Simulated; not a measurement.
Ni: ordering temperature by several functionals

```yaml
crystal:
  lattice:
    - [0.00000, 1.73758, 1.73758]
    - [1.73758, 0.00000, 1.73758]
    - [1.73758, 1.73758, 0.00000]
  atoms:
    - { symbol: Ni, position: [0.00000, 0.00000, 0.00000] }
```

All levels run on one cell, taken as given; the pressures of the states tabled below differ: LDA -10, PBE 8, PBEsol -2 GPa.

All runs by the program (plane waves, PAW, no spin-orbit coupling). Each level starts from the same collinear signs and may move once to an order that its couplings favour. T is the Tyablikov value of a classical Heisenberg model on couplings at constrained moments; it is listed only where the order reached is stable and of the measured type (ferro-, ferri- or compensated antiferromagnetic; the pattern itself was not checked), and not for crystals whose measured order is non-collinear or of long period.

```json
[
 {"level": "LDA", "largest site moment (μB, in a sphere of 0.41 times the shortest bond)": "0.60", "state reached": "ferromagnetic, metal", "T (K)": "450", "rough cost of the first couplings against PBE (one kind of shared host)": "within a factor of 2"},
 {"level": "PBE", "largest site moment (μB, in a sphere of 0.41 times the shortest bond)": "0.63", "state reached": "ferromagnetic, metal", "T (K)": "___", "rough cost of the first couplings against PBE (one kind of shared host)": "1"},
 {"level": "PBEsol", "largest site moment (μB, in a sphere of 0.41 times the shortest bond)": "0.63", "state reached": "ferromagnetic, metal", "T (K)": "490", "rough cost of the first couplings against PBE (one kind of shared host)": "within a factor of 2"}
]
```

**Question.** Complete the blanks.

**Answer.** 
- PBE, T (K): 500

**Question.** How do these compare with the measured Curie temperature?

**Answer.** Measured: 628 K (measured; M. Pajda, J. Kudrnovský, I. Turek et al., Physical review. B, Condensed matter (2001), arXiv:cond-mat/0007441). LDA gives 0.72 times that; PBE gives 0.79 times that; PBEsol gives 0.77 times that. Classical moments lower the value against quantum spins, most for small spins.

The program is a first-principles code.
